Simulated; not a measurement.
BeBr$_{2}$ in space group Ibam (No. 72; Be on 4a, Br on 8j), DFT-r²SCAN with PAW potentials, all energies at zero smearing, with the estimated change up to a 700 eV cutoff added, with one set of potentials and settings (totals compare only within such a set). Cell of 6 atoms (2 Be, 4 Br): -11365.071 eV.

```csv
element,reference phase,E (eV/atom)
Be,"P6_3/mmc, 2 atoms in the cell",-93.3347
Br,"Cmce, 4 atoms in the cell",-2792.8603
```

Formation energy per atom, worked out: (-11365.071 − 2×(-93.3347) − 4×(-2792.8603))/6 = -1.160 eV/atom (-112 kJ per mol of atoms), at 0 K, without zero-point energy or fitted corrections.

Measured, for comparison: ΔH_f (eV/atom) -1.23 [room temperature; 298 K; as given in Amanda Wang, Ryan Kingsbury, Matthew McDermott et al., Scientific Reports (2021), doi:10.1038/s41598-021-94550-5] against -1.16. The calculation is for a static lattice.

The first step of the workflow began from a Materials Project structure, measured or hypothetical; the Crystallography Open Database files this formula in space group No. 72, but the cells were not matched. Its standing as an ambient phase is unchecked. Symmetry was held in the r²SCAN relaxation; its stability against distortions is not shown here. A crystal of weakly bound chains computed without a dispersion correction: the cell and the soft elastic constants depend strongly on that. The references are the lowest solids computed at this level, not always the standard phases.

Potentials: the later of the program's two PAW sets.
